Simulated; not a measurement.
**H₃O+ (singlet): inputs that go wrong at scale of all distances = 2.436**

4 inputs are run for H₃O+ (singlet) as typed; the log has to tell whether the result can be used and what must change.

Computed with an electronic-structure code, Gaussian basis. Level: the settings change from run to run.

17 further runs of the same task are left out: 1 for a known fault of the program, 13 that didn't finish, 3 set aside as unsound or not needed. Runs told in other sessions of the task aren't counted.

### 1 The system

The geometry derives from a PBE0/def2-TZVP stationary point (not a proven minimum). All distances are scaled together.

4 atoms, charge 1, spin multiplicity 1.

Atoms are counted from 1 here; the program's logs count them from 0.

No contacts short enough for the rule that draws bonds.

### 2 Try 1

in.yaml reads:

```yaml
crystal:
  periodic: [false, false, false]
  atoms:
    - {symbol: O, position_ang: [0.000382, -0.000254, -0.102124]}
    - {symbol: H, position_ang: [2.292352, 0.034517, 0.548843]}
    - {symbol: H, position_ang: [-1.177915, 1.971751, 0.531048]}
    - {symbol: H, position_ang: [-1.120497, -2.002233, 0.541154]}
basis:
  gaussian: {orbitals: 6-31G}
total_charge: 1
magnetization: {spin_polarized: false}
correlation: {method: bccd, electrons: outside_noble_gas}
scf: {lower_state_search: off}
```

Run with:

```sh
> dft run in.yaml --threads 1 --pin off --events-out ev --progress --plain --max-ram 2393MiB
```

The program printed:

```text
Functional definition: HF
  name "HF"
  cite "Fock, Z. Phys. 61, 126 (1930) doi:10.1007/BF01340294"
  parent pbe
  exchange = exact_x
  correlation = 0
these checks for a lower state are left out or cut short: stability, starts, cluster_reference, orbital_swaps, neighbouring_geometries, increment
180 factors; integrals over basis functions are off by at most 1.8e-4 eV
mean field evaluation 1: about -2028.0422 eV, gradient 9.9e1 eV
mean field evaluation 2: about -2028.0588 eV, gradient 9.9e1 eV
mean field evaluation 4: about -2031.6081 eV, gradient 9.2e1 eV
mean field evaluation 8: about -2048.7664 eV, gradient 5.4e1 eV
mean field evaluation 16: about -2055.9208 eV, gradient 1.2e-1 eV
mean field -2055.92136232 eV, -75.5537165116 hartree, gradient 1.6e-6 eV, S^2 0.000000; 0 other end points of the search recorded, 0 dependent functions left out
1 core orbitals not correlated: weight in the atoms' cores, before any rotation towards them, 1.000 or more for the frozen orbitals, at most 0.000 for the correlated occupied ones
reference -2055.92136232 eV, -75.5537165116 hartree; 4, 4 occupied and 10, 10 virtual orbitals, 180 factors
second order -6.30730138 eV of doubles, -0.00000000 eV of singles
cycle   1  -5.71653923 eV  change   -9.6e-1 eV  update   1.9e-1
cycle   2  -6.47028101 eV  change   -7.5e-1 eV  update   1.2e-1
cycle   3  -6.90045015 eV  change   -4.3e-1 eV  update   1.1e-1
cycle   4  -7.26423490 eV  change   -3.6e-1 eV  update   1.0e-1
cycle   5  -7.52814290 eV  change   -2.6e-1 eV  update   9.9e-2
cycle   6  -7.76537768 eV  change   -2.4e-1 eV  update   9.3e-2
cycle   7  -7.94457193 eV  change   -1.8e-1 eV  update   8.6e-2
cycle   8  -8.11156269 eV  change   -1.7e-1 eV  update   7.8e-2
cycle   9  -8.24084151 eV  change   -1.3e-1 eV  update   7.1e-2
cycle  10  -8.36716710 eV  change   -1.3e-1 eV  update   6.4e-2
cycle  11  -8.47134614 eV  change   -1.0e-1 eV  update   5.9e-2
cycle  12  -8.57894479 eV  change   -1.1e-1 eV  update   5.4e-2
cycle  13  -9.45610249 eV  change   -8.8e-1 eV  update   5.0e-2
cycle  14  -9.42387614 eV  change    3.2e-2 eV  update   4.2e-2
cycle  15  -10.20505822 eV  change   -7.8e-1 eV  update   4.0e-2
cycle  16  -10.46651801 eV  change   -2.6e-1 eV  update   3.4e-2
cycle  17  -11.12197706 eV  change   -6.6e-1 eV  update   3.2e-2
cycle  18  -10.38454760 eV  change    7.4e-1 eV  update   4.7e-2
cycle  19  -11.88185812 eV  change    -1.5e0 eV  update   2.7e-2
cycle  20  -11.47305831 eV  change    4.1e-1 eV  update   4.6e-2
cycle  21  -10.95350153 eV  change    5.2e-1 eV  update   4.5e-2
cycle  22  -11.48970946 eV  change   -5.4e-1 eV  update   4.2e-2
cycle  23  -12.48705795 eV  change    -1.0e0 eV  update   4.2e-2
cycle  24  -13.31863515 eV  change   -8.3e-1 eV  update   5.5e-2
cycle  25  -12.48445697 eV  change    8.3e-1 eV  update   6.4e-2
cycle  26  -13.71871755 eV  change    -1.2e0 eV  update   7.1e-2
cycle  27  -12.42678159 eV  change     1.3e0 eV  update   8.1e-2
cycle  28  -14.58409495 eV  change    -2.2e0 eV  update   1.1e-1
cycle  29  -12.09521881 eV  change     2.5e0 eV  update   1.3e-1
cycle  30  -15.47161325 eV  change    -3.4e0 eV  update   1.6e-1
cycle  31  -11.37568492 eV  change     4.1e0 eV  update   1.8e-1
cycle  32  -17.13418669 eV  change    -5.8e0 eV  update   2.6e-1
cycle  33  -10.12284846 eV  change     7.0e0 eV  update   2.8e-1
cycle  34  -18.22303607 eV  change    -8.1e0 eV  update   3.4e-1
cycle  35  -7.86489003 eV  change     1.0e1 eV  update   3.5e-1
cycle  36  -20.84747663 eV  change    -1.3e1 eV  update   5.5e-1
cycle  37  -1.79468977 eV  change     1.9e1 eV  update   5.7e-1
cycle  38  0.00000000 eV  change     1.8e0 eV  update    1.3e0  0.00 s: diverged, restarted
cycle  39  -3.06646182 eV  change    -3.1e0 eV  update   1.9e-1
cycle  40  -4.34260931 eV  change    -1.3e0 eV  update   1.1e-1
cycle  41  -5.08563172 eV  change   -7.4e-1 eV  update   9.3e-2
cycle  42  -5.61151614 eV  change   -5.3e-1 eV  update   8.1e-2
cycle  43  -6.02467886 eV  change   -4.1e-1 eV  update   7.3e-2
cycle  44  -6.36586070 eV  change   -3.4e-1 eV  update   6.7e-2
cycle  45  -6.65450936 eV  change   -2.9e-1 eV  update   6.2e-2
cycle  46  -6.90198877 eV  change   -2.5e-1 eV  update   5.9e-2
cycle  47  -7.11607617 eV  change   -2.1e-1 eV  update   5.6e-2
cycle  48  -7.30263794 eV  change   -1.9e-1 eV  update   5.3e-2
cycle  49  -7.46630717 eV  change   -1.6e-1 eV  update   5.1e-2
cycle  50  -7.61080123 eV  change   -1.4e-1 eV  update   4.9e-2
cycle  51  -7.73912063 eV  change   -1.3e-1 eV  update   4.7e-2
cycle  52  -7.85371148 eV  change   -1.1e-1 eV  update   4.5e-2
cycle  53  -7.95660621 eV  change   -1.0e-1 eV  update   4.2e-2
cycle  54  -8.04953631 eV  change   -9.3e-2 eV  update   4.0e-2
cycle  55  -8.13401231 eV  change   -8.4e-2 eV  update   3.8e-2
cycle  56  -8.21137353 eV  change   -7.7e-2 eV  update   3.7e-2
cycle  57  -8.28281529 eV  change   -7.1e-2 eV  update   3.5e-2
cycle  58  -8.34940296 eV  change   -6.7e-2 eV  update   3.3e-2
cycle  59  -8.41208023 eV  change   -6.3e-2 eV  update   3.2e-2
cycle  60  -8.47167613 eV  change   -6.0e-2 eV  update   3.0e-2
cycle  61  -8.52891283 eV  change   -5.7e-2 eV  update   2.9e-2
cycle  62  -8.58441470 eV  change   -5.6e-2 eV  update   2.8e-2
cycle  63  -8.63871814 eV  change   -5.4e-2 eV  update   2.7e-2
cycle  64  -8.69228152 eV  change   -5.4e-2 eV  update   2.6e-2
cycle  65  -9.84402554 eV  change    -1.2e0 eV  update   2.5e-2
cycle  66  -10.01650100 eV  change   -1.7e-1 eV  update   2.4e-2
cycle  67  -9.89317049 eV  change    1.2e-1 eV  update   2.8e-2
cycle  68  -10.09133010 eV  change   -2.0e-1 eV  update   2.0e-2
cycle  69  -10.66255539 eV  change   -5.7e-1 eV  update   2.1e-2
cycle  70  -11.33750123 eV  change   -6.7e-1 eV  update   1.9e-2
cycle  71  -11.15437603 eV  change    1.8e-1 eV  update   2.7e-2
cycle  72  -9.85547392 eV  change     1.3e0 eV  update   1.8e-2
cycle  73  -9.89761512 eV  change   -4.2e-2 eV  update   1.9e-2
cycle  74  -10.07184144 eV  change   -1.7e-1 eV  update   1.8e-2
cycle  75  -10.26193919 eV  change   -1.9e-1 eV  update   2.3e-2
cycle  76  -10.30721590 eV  change   -4.5e-2 eV  update   2.3e-2
cycle  77  -12.27698980 eV  change    -2.0e0 eV  update   1.7e-2
cycle  78  -12.40074723 eV  change   -1.2e-1 eV  update   2.3e-2
cycle  79  -12.45179593 eV  change   -5.1e-2 eV  update   2.5e-2
cycle  80  -12.86736017 eV  change   -4.2e-1 eV  update   2.7e-2
cycle  81  -12.92656065 eV  change   -5.9e-2 eV  update   2.6e-2
cycle  82  -13.00223114 eV  change   -7.6e-2 eV  update   2.6e-2
cycle  83  -13.07616587 eV  change   -7.4e-2 eV  update   2.6e-2
cycle  84  -13.15835890 eV  change   -8.2e-2 eV  update   2.7e-2
cycle  85  -13.24557460 eV  change   -8.7e-2 eV  update   2.8e-2
cycle  86  -13.33690778 eV  change   -9.1e-2 eV  update   2.9e-2
cycle  87  -13.43137030 eV  change   -9.4e-2 eV  update   3.0e-2
cycle  88  -13.52841323 eV  change   -9.7e-2 eV  update   3.2e-2
cycle  89  -13.62760473 eV  change   -9.9e-2 eV  update   3.5e-2
cycle  90  -13.72851802 eV  change   -1.0e-1 eV  update   3.8e-2
cycle  91  -13.83055761 eV  change   -1.0e-1 eV  update   4.2e-2
cycle  92  -13.90837890 eV  change   -7.8e-2 eV  update   3.8e-2
cycle  93  -13.98948834 eV  change   -8.1e-2 eV  update   4.1e-2
cycle  94  -14.06921920 eV  change   -8.0e-2 eV  update   4.7e-2
cycle  95  -14.14508059 eV  change   -7.6e-2 eV  update   5.3e-2
cycle  96  -14.21321671 eV  change   -6.8e-2 eV  update   6.2e-2
cycle  97  -14.26714321 eV  change   -5.4e-2 eV  update   7.4e-2
cycle  98  -14.29529628 eV  change   -2.8e-2 eV  update   9.0e-2
cycle  99  -14.28758270 eV  change    7.7e-3 eV  update   8.9e-2
cycle 100  -14.23507942 eV  change    5.3e-2 eV  update   1.1e-1
cycle 101  -14.09879130 eV  change    1.4e-1 eV  update   1.4e-1
cycle 102  -13.81266308 eV  change    2.9e-1 eV  update   1.9e-1
cycle 103  -13.44091012 eV  change    3.7e-1 eV  update   2.1e-1
cycle 104  -12.76409658 eV  change    6.8e-1 eV  update   2.9e-1
cycle 105  -11.45089575 eV  change     1.3e0 eV  update   4.4e-1
cycle 106  -9.55818921 eV  change     1.9e0 eV  update   5.5e-1
cycle 107  -4.75529336 eV  change     4.8e0 eV  update   8.9e-1
cycle 108  5.86306005 eV  change     1.1e1 eV  update    1.2e0
cycle 109  0.00000000 eV  change    -5.9e0 eV  update    2.0e0  0.00 s: diverged, restarted
cycle 110  -0.84798433 eV  change   -8.5e-1 eV  update   4.9e-2
cycle 111  -1.52340450 eV  change   -6.8e-1 eV  update   4.0e-2
cycle 112  -2.06961056 eV  change   -5.5e-1 eV  update   3.3e-2
cycle 113  -2.51762832 eV  change   -4.5e-1 eV  update   2.8e-2
cycle 114  -2.89020041 eV  change   -3.7e-1 eV  update   2.5e-2
cycle 115  -3.20428727 eV  change   -3.1e-1 eV  update   2.3e-2
cycle 116  -3.47269319 eV  change   -2.7e-1 eV  update   2.1e-2
cycle 117  -3.70517011 eV  change   -2.3e-1 eV  update   2.0e-2
cycle 118  -3.90919384 eV  change   -2.0e-1 eV  update   1.9e-2
cycle 119  -4.09052470 eV  change   -1.8e-1 eV  update   1.8e-2
cycle 120  -4.25362036 eV  change   -1.6e-1 eV  update   1.8e-2
cycle 121  -4.40194389 eV  change   -1.5e-1 eV  update   1.7e-2
cycle 122  -4.53819584 eV  change   -1.4e-1 eV  update   1.7e-2
cycle 123  -4.66449018 eV  change   -1.3e-1 eV  update   1.6e-2
cycle 124  -4.78248820 eV  change   -1.2e-1 eV  update   1.6e-2
cycle 125  -4.89350086 eV  change   -1.1e-1 eV  update   1.6e-2
cycle 126  -4.99856723 eV  change   -1.1e-1 eV  update   1.5e-2
cycle 127  -5.09851471 eV  change   -1.0e-1 eV  update   1.5e-2
cycle 128  -5.19400538 eV  change   -9.5e-2 eV  update   1.5e-2
cycle 129  -5.28557184 eV  change   -9.2e-2 eV  update   1.5e-2
cycle 130  -5.37364488 eV  change   -8.8e-2 eV  update   1.4e-2
cycle 131  -5.45857499 eV  change   -8.5e-2 eV  update   1.4e-2
cycle 132  -5.54064914 eV  change   -8.2e-2 eV  update   1.4e-2
cycle 133  -5.62010381 eV  change   -7.9e-2 eV  update   1.4e-2
cycle 134  -5.69713525 eV  change   -7.7e-2 eV  update   1.4e-2
cycle 135  -5.77190755 eV  change   -7.5e-2 eV  update   1.3e-2
cycle 136  -5.84455898 eV  change   -7.3e-2 eV  update   1.3e-2
cycle 137  -5.91520707 eV  change   -7.1e-2 eV  update   1.3e-2
cycle 138  -5.98395254 eV  change   -6.9e-2 eV  update   1.3e-2
cycle 139  -6.05088255 eV  change   -6.7e-2 eV  update   1.3e-2
cycle 140  -6.11607328 eV  change   -6.5e-2 eV  update   1.3e-2
cycle 141  -7.55980901 eV  change    -1.4e0 eV  update   1.2e-2
cycle 142  -6.51408822 eV  change     1.0e0 eV  update   1.0e-2
cycle 143  -5.98141344 eV  change    5.3e-1 eV  update   1.1e-2
cycle 144  -6.18540521 eV  change   -2.0e-1 eV  update   1.4e-2
cycle 145  -6.35516024 eV  change   -1.7e-1 eV  update   1.3e-2
cycle 146  -5.96807348 eV  change    3.9e-1 eV  update   1.2e-2
cycle 147  -6.18081252 eV  change   -2.1e-1 eV  update   1.5e-2
cycle 148  -6.35803853 eV  change   -1.8e-1 eV  update   1.3e-2
cycle 149  -5.89299845 eV  change    4.7e-1 eV  update   1.2e-2
cycle 150  -6.10842773 eV  change   -2.2e-1 eV  update   1.5e-2
cycle 151  -6.28785063 eV  change   -1.8e-1 eV  update   1.4e-2
cycle 152  -6.44028273 eV  change   -1.5e-1 eV  update   1.3e-2
cycle 153  -7.06740610 eV  change   -6.3e-1 eV  update   1.2e-2
cycle 154  -7.51385105 eV  change   -4.5e-1 eV  update   1.1e-2
cycle 155  -7.79570502 eV  change   -2.8e-1 eV  update   9.0e-3
cycle 156  -7.07497781 eV  change    7.2e-1 eV  update   8.4e-3
cycle 157  -7.09513668 eV  change   -2.0e-2 eV  update   1.0e-2
cycle 158  -7.29171673 eV  change   -2.0e-1 eV  update   1.0e-2
cycle 159  -7.17399991 eV  change    1.2e-1 eV  update   9.4e-3
cycle 160  -7.36058131 eV  change   -1.9e-1 eV  update   9.7e-3
cycle 161  -7.52830813 eV  change   -1.7e-1 eV  update   9.2e-3
cycle 162  -7.82133897 eV  change   -2.9e-1 eV  update   8.8e-3
cycle 163  -7.71489151 eV  change    1.1e-1 eV  update   7.7e-3
cycle 164  -9.11866751 eV  change    -1.4e0 eV  update   7.8e-3
cycle 165  -9.05379749 eV  change    6.5e-2 eV  update   6.1e-3
cycle 166  -8.88749622 eV  change    1.7e-1 eV  update   5.5e-3
cycle 167  -9.39659441 eV  change   -5.1e-1 eV  update   4.5e-3
cycle 168  -8.97555803 eV  change    4.2e-1 eV  update   4.8e-3
cycle 169  -9.41006768 eV  change   -4.3e-1 eV  update   4.2e-3
cycle 170  -9.25290373 eV  change    1.6e-1 eV  update   3.8e-3
cycle 171  -9.73204695 eV  change   -4.8e-1 eV  update   3.9e-3
cycle 172  -9.97955830 eV  change   -2.5e-1 eV  update   3.4e-3
cycle 173  -10.36001086 eV  change   -3.8e-1 eV  update   3.3e-3
cycle 174  -10.47498074 eV  change   -1.1e-1 eV  update   3.3e-3
cycle 175  -10.42936078 eV  change    4.6e-2 eV  update   3.5e-3
cycle 176  -10.29901301 eV  change    1.3e-1 eV  update   3.2e-3
cycle 177  -10.25756655 eV  change    4.1e-2 eV  update   3.1e-3
cycle 178  -9.99420451 eV  change    2.6e-1 eV  update   2.9e-3
cycle 179  -10.58251141 eV  change   -5.9e-1 eV  update   3.3e-3
cycle 180  -10.53193157 eV  change    5.1e-2 eV  update   2.9e-3
cycle 181  -10.35979093 eV  change    1.7e-1 eV  update   2.9e-3
cycle 182  -10.38565908 eV  change   -2.6e-2 eV  update   2.8e-3
cycle 183  -10.35595451 eV  change    3.0e-2 eV  update   2.8e-3
cycle 184  -10.37897145 eV  change   -2.3e-2 eV  update   2.8e-3
cycle 185  -10.62729182 eV  change   -2.5e-1 eV  update   2.8e-3
cycle 186  -10.10474937 eV  change    5.2e-1 eV  update   2.7e-3
cycle 187  -11.17253810 eV  change    -1.1e0 eV  update   3.1e-3
cycle 188  -11.10738840 eV  change    6.5e-2 eV  update   2.7e-3
cycle 189  -11.04065967 eV  change    6.7e-2 eV  update   2.7e-3
cycle 190  -11.28437863 eV  change   -2.4e-1 eV  update   2.9e-3
cycle 191  -11.23155986 eV  change    5.3e-2 eV  update   2.8e-3
cycle 192  -11.61808273 eV  change   -3.9e-1 eV  update   3.0e-3
cycle 193  -10.77300600 eV  change    8.5e-1 eV  update   3.8e-3
cycle 194  -11.51542438 eV  change   -7.4e-1 eV  update   2.7e-3
cycle 195  -10.81140735 eV  change    7.0e-1 eV  update   3.1e-3
cycle 196  -10.97566355 eV  change   -1.6e-1 eV  update   2.6e-3
cycle 197  -10.71916549 eV  change    2.6e-1 eV  update   2.7e-3
cycle 198  -10.86340228 eV  change   -1.4e-1 eV  update   2.6e-3
cycle 199  -10.88793224 eV  change   -2.5e-2 eV  update   2.6e-3
cycle 200  -10.77654498 eV  change    1.1e-1 eV  update   2.6e-3
cycle 201  -10.91870396 eV  change   -1.4e-1 eV  update   2.6e-3
cycle 202  -10.88527686 eV  change    3.3e-2 eV  update   2.6e-3
cycle 203  -10.90400384 eV  change   -1.9e-2 eV  update   2.6e-3
cycle 204  -11.32764278 eV  change   -4.2e-1 eV  update   2.6e-3
cycle 205  -11.15191010 eV  change    1.8e-1 eV  update   2.6e-3
cycle 206  -11.52486753 eV  change   -3.7e-1 eV  update   2.6e-3
cycle 207  -11.62618183 eV  change   -1.0e-1 eV  update   2.7e-3
cycle 208  -11.59470226 eV  change    3.1e-2 eV  update   2.7e-3
cycle 209  -11.18355721 eV  change    4.1e-1 eV  update   2.8e-3
cycle 210  -11.55386231 eV  change   -3.7e-1 eV  update   2.6e-3
cycle 211  -10.87069704 eV  change    6.8e-1 eV  update   2.7e-3
cycle 212  -10.90202943 eV  change   -3.1e-2 eV  update   2.6e-3
cycle 213  -11.22198749 eV  change   -3.2e-1 eV  update   2.6e-3
cycle 214  -10.81450982 eV  change    4.1e-1 eV  update   2.6e-3
cycle 215  -11.01540140 eV  change   -2.0e-1 eV  update   2.6e-3
cycle 216  -10.91768756 eV  change    9.8e-2 eV  update   2.6e-3
cycle 217  -10.99462306 eV  change   -7.7e-2 eV  update   2.6e-3
cycle 218  -11.42838529 eV  change   -4.3e-1 eV  update   2.6e-3
cycle 219  -10.92089697 eV  change    5.1e-1 eV  update   2.9e-3
cycle 220  -10.83223466 eV  change    8.9e-2 eV  update   2.6e-3
cycle 221  -11.15765385 eV  change   -3.3e-1 eV  update   2.6e-3
cycle 222  -11.12551385 eV  change    3.2e-2 eV  update   2.6e-3
cycle 223  -11.79956011 eV  change   -6.7e-1 eV  update   2.6e-3
cycle 224  -11.01239773 eV  change    7.9e-1 eV  update   2.9e-3
cycle 225  -11.46200381 eV  change   -4.5e-1 eV  update   2.8e-3
cycle 226  -11.70710386 eV  change   -2.5e-1 eV  update   2.9e-3
cycle 227  -11.33867512 eV  change    3.7e-1 eV  update   3.0e-3
cycle 228  -11.19270990 eV  change    1.5e-1 eV  update   2.7e-3
cycle 229  -11.23915493 eV  change   -4.6e-2 eV  update   2.7e-3
cycle 230  -11.26399156 eV  change   -2.5e-2 eV  update   2.6e-3
cycle 231  -10.88646720 eV  change    3.8e-1 eV  update   2.7e-3
cycle 232  -10.93087158 eV  change   -4.4e-2 eV  update   3.0e-3
cycle 233  -11.00415460 eV  change   -7.3e-2 eV  update   3.2e-3
cycle 234  -11.19930213 eV  change   -2.0e-1 eV  update   2.6e-3
cycle 235  -10.84336537 eV  change    3.6e-1 eV  update   2.7e-3
cycle 236  -11.13466255 eV  change   -2.9e-1 eV  update   2.6e-3
cycle 237  -10.95008351 eV  change    1.8e-1 eV  update   2.5e-3
cycle 238  -12.37597065 eV  change    -1.4e0 eV  update   2.6e-3
cycle 239  -10.87618254 eV  change     1.5e0 eV  update   3.8e-3
cycle 240  -10.80541815 eV  change    7.1e-2 eV  update   2.6e-3
cycle 241  -11.26373874 eV  change   -4.6e-1 eV  update   2.6e-3
cycle 242  -11.09102623 eV  change    1.7e-1 eV  update   2.5e-3
cycle 243  -11.38494979 eV  change   -2.9e-1 eV  update   2.5e-3
cycle 244  -11.74660330 eV  change   -3.6e-1 eV  update   2.6e-3
cycle 245  -11.73063034 eV  change    1.6e-2 eV  update   2.7e-3
cycle 246  -11.28810676 eV  change    4.4e-1 eV  update   2.9e-3
cycle 247  -11.28804653 eV  change    6.0e-5 eV  update   2.5e-3
cycle 248  -10.75040871 eV  change    5.4e-1 eV  update   2.6e-3
cycle 249  -11.76630805 eV  change    -1.0e0 eV  update   2.8e-3
cycle 250  -10.90683677 eV  change    8.6e-1 eV  update   3.0e-3
cycle 251  -11.29856341 eV  change   -3.9e-1 eV  update   2.6e-3
cycle 252  -11.07029233 eV  change    2.3e-1 eV  update   2.7e-3
cycle 253  -11.43640000 eV  change   -3.7e-1 eV  update   2.6e-3
cycle 254  -11.20177293 eV  change    2.3e-1 eV  update   2.7e-3
cycle 255  -11.86476824 eV  change   -6.6e-1 eV  update   2.6e-3
cycle 256  -10.84965586 eV  change     1.0e0 eV  update   3.0e-3
cycle 257  -11.84456654 eV  change   -9.9e-1 eV  update   2.7e-3
cycle 258  -11.29248040 eV  change    5.5e-1 eV  update   3.1e-3
cycle 259  -11.66713664 eV  change   -3.7e-1 eV  update   2.8e-3
cycle 260  -11.49825343 eV  change    1.7e-1 eV  update   2.9e-3
cycle 261  -11.32477942 eV  change    1.7e-1 eV  update   2.9e-3
cycle 262  -10.97505510 eV  change    3.5e-1 eV  update   2.6e-3
cycle 263  -10.70435969 eV  change    2.7e-1 eV  update   2.7e-3
cycle 264  -10.91312292 eV  change   -2.1e-1 eV  update   2.6e-3
cycle 265  -12.16504586 eV  change    -1.3e0 eV  update   2.7e-3
cycle 266  -10.99429555 eV  change     1.2e0 eV  update   3.3e-3
cycle 267  -11.96870535 eV  change   -9.7e-1 eV  update   2.8e-3
cycle 268  -11.50334171 eV  change    4.7e-1 eV  update   3.1e-3
cycle 269  -11.52484288 eV  change   -2.2e-2 eV  update   2.7e-3
cycle 270  -11.03106441 eV  change    4.9e-1 eV  update   2.9e-3
cycle 271  -10.11652688 eV  change    9.1e-1 eV  update   2.7e-3
cycle 272  -12.41866935 eV  change    -2.3e0 eV  update   3.3e-3
cycle 273  -11.79183397 eV  change    6.3e-1 eV  update   4.0e-3
cycle 274  -11.73885859 eV  change    5.3e-2 eV  update   3.4e-3
cycle 275  -11.69436698 eV  change    4.4e-2 eV  update   3.3e-3
cycle 276  -11.76764567 eV  change   -7.3e-2 eV  update   3.3e-3
cycle 277  -11.88314487 eV  change   -1.2e-1 eV  update   3.2e-3
cycle 278  -11.35454214 eV  change    5.3e-1 eV  update   3.3e-3
cycle 279  -11.69357970 eV  change   -3.4e-1 eV  update   3.1e-3
cycle 280  -10.97151108 eV  change    7.2e-1 eV  update   3.1e-3
cycle 281  -10.78076198 eV  change    1.9e-1 eV  update   3.0e-3
cycle 282  -10.93211810 eV  change   -1.5e-1 eV  update   3.1e-3
cycle 283  -11.06184568 eV  change   -1.3e-1 eV  update   2.6e-3
cycle 284  -11.13752527 eV  change   -7.6e-2 eV  update   2.6e-3
cycle 285  -10.99524513 eV  change    1.4e-1 eV  update   2.6e-3
cycle 286  -11.19117833 eV  change   -2.0e-1 eV  update   2.6e-3
cycle 287  -11.14292971 eV  change    4.8e-2 eV  update   2.6e-3
cycle 288  -11.32300335 eV  change   -1.8e-1 eV  update   2.7e-3
cycle 289  -11.00418946 eV  change    3.2e-1 eV  update   2.5e-3
cycle 290  -10.91233239 eV  change    9.2e-2 eV  update   2.6e-3
cycle 291  -11.11329293 eV  change   -2.0e-1 eV  update   2.5e-3
cycle 292  -11.58428624 eV  change   -4.7e-1 eV  update   2.5e-3
cycle 293  -11.33312452 eV  change    2.5e-1 eV  update   2.6e-3
cycle 294  -11.32377572 eV  change    9.3e-3 eV  update   2.6e-3
cycle 295  -11.32196990 eV  change    1.8e-3 eV  update   2.8e-3
cycle 296  -11.10390311 eV  change    2.2e-1 eV  update   2.7e-3
cycle 297  -11.56414445 eV  change   -4.6e-1 eV  update   2.9e-3
cycle 298  -10.81327689 eV  change    7.5e-1 eV  update   2.9e-3
cycle 299  -11.56001551 eV  change   -7.5e-1 eV  update   2.8e-3
Error: not converged in 300 cycles: update norm 2.856e-3, energy change 4.999e-1 eV, smallest ratio of the change in the update to the step in singles and doubles: 2.5e-3
```

Run time: 0.48 s. Hardware: 1 thread of Arm Neoverse V1, shared host.

**Diagnosis.** The run did not converge. It says: «not converged in 300 cycles: update norm 2.856e-3, energy change 4.999e-1 eV, smallest ratio of the change in the update to the step in singles and doubles: 2.5e-3». 

[end of part 1 of 2]
